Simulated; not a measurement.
**AlB− (quartet): trial inputs and their diagnosis at distance B1–Al2 = 2.806 Å**

2 inputs are run for AlB− (quartet) as typed; the log has to tell whether the result can be used and what must change.

Method: the settings change from run to run; program: unnamed code, Gaussian basis.

**1. The geometry**

The geometry derives from a PBE0/def2-TZVPD stationary point (not a proven minimum). One bond is set to the value named and the two fragments are kept rigid.

2 atoms, charge -1, spin multiplicity 4.

Atoms are counted from 1 here; the program's logs count them from 0.

No contacts short enough for the rule that draws bonds.

**2. Input 1**

The input, in.yaml:

```yaml
crystal:
  periodic: [false, false, false]
  atoms:
    - {symbol: B, position_ang: [0.000000, 0.000000, 0.000000]}
    - {symbol: Al, position_ang: [0.000000, 0.000000, 2.806000]}
basis:
  gaussian: {orbitals: cc-pVDZ}
total_charge: -1
magnetization: {spin_polarized: false, initial_magnetization: 3}
correlation: {active_space: {window: {electrons: 13, orbitals: 14}}}
```

Launch:

```bash
$ dft run in.yaml --threads 1 --pin off --events-out ev --progress --plain --max-ram 2393MiB
```

Log:

```text
Functional definition: HF
  name "HF"
  cite "Fock, Z. Phys. 61, 126 (1930) doi:10.1007/BF01340294"
  parent pbe
  exchange = exact_x
  correlation = 0
315 factors; integrals over basis functions are off by at most 1.1e-3 eV
mean field evaluation 1: about -7247.7274 eV, gradient 1.0e1 eV
mean field evaluation 2: about -7247.7616 eV, gradient 1.0e1 eV
mean field evaluation 4: about -7249.5814 eV, gradient 2.6e0 eV
mean field evaluation 8: about -7249.7507 eV, gradient 4.3e-1 eV
mean field evaluation 16: about -7249.7603 eV, gradient 8.2e-2 eV
mean field evaluation 32: about -7250.0481 eV, gradient 1.7e-1 eV
mean field evaluation 64: about -7250.0355 eV, gradient 5.6e-1 eV
mean field evaluation 96: about -7249.6263 eV, gradient 4.5e-1 eV
mean field evaluation 128: about -7250.0505 eV, gradient 1.0e-1 eV
mean field evaluation 160: about -7248.9516 eV, gradient 3.6e0 eV
mean field evaluation 192: about -7249.9631 eV, gradient 1.6e0 eV
mean field evaluation 224: about -7249.7612 eV, gradient 1.9e-5 eV
mean field -7250.05089553 eV, -266.4344561496 hartree, gradient 2.1e-6 eV, S^2 3.750000; 18 other end points of the search recorded, 0 dependent functions left out
reference -7250.05089553 eV, -266.4344561496 hartree; 11, 8 occupied and 21, 24 virtual orbitals, 315 factors
Error: with vectors over 6012006 determinants and the model space of their search the run needs 3.95 GiB of the host's memory, and 2.33 GiB are given
refused for memory
```

It took 0.66 s on 1 thread of Arm Neoverse V1, shared host.

Diagnosis: The program refused it for memory. The method needs more than --max-ram allows. 

**3. Input 2**

The input, in.yaml:

```yaml
crystal:
  periodic: [false, false, false]
  atoms:
    - {symbol: B, position_ang: [0.000000, 0.000000, 0.000000]}
    - {symbol: Al, position_ang: [0.000000, 0.000000, 2.806000]}
basis:
  gaussian: {orbitals: def2-SVP}
total_charge: -1
magnetization: {spin_polarized: false, initial_magnetization: 4}
correlation: {method: bccd_t, electrons: outside_noble_gas}
output: {forces: true}
```

Same command.

Log:

```text
Error: a molecule whose nuclei and cores have a total charge of 18 cannot have a net charge of -1 together with 4 unpaired electrons
```

It took 0.03 s on 1 thread of Arm Neoverse V1, shared host.

What is wrong: The run was refused. The number of unpaired electrons doesn't fit the electron count. To mend it, make charge and initial_magnetization agree.

**4. Summary**

```tsv
input	level	ended	cause	time
1	CASSCF(13,14)/cc-pVDZ	out of memory	the method needs more than --max-ram allows	0.66 s
2	BCCD(T) on ROHF/def2-SVP	refused	the number of unpaired electrons doesn't fit the electron count	0.03 s
```

1 out of memory, 1 refused.
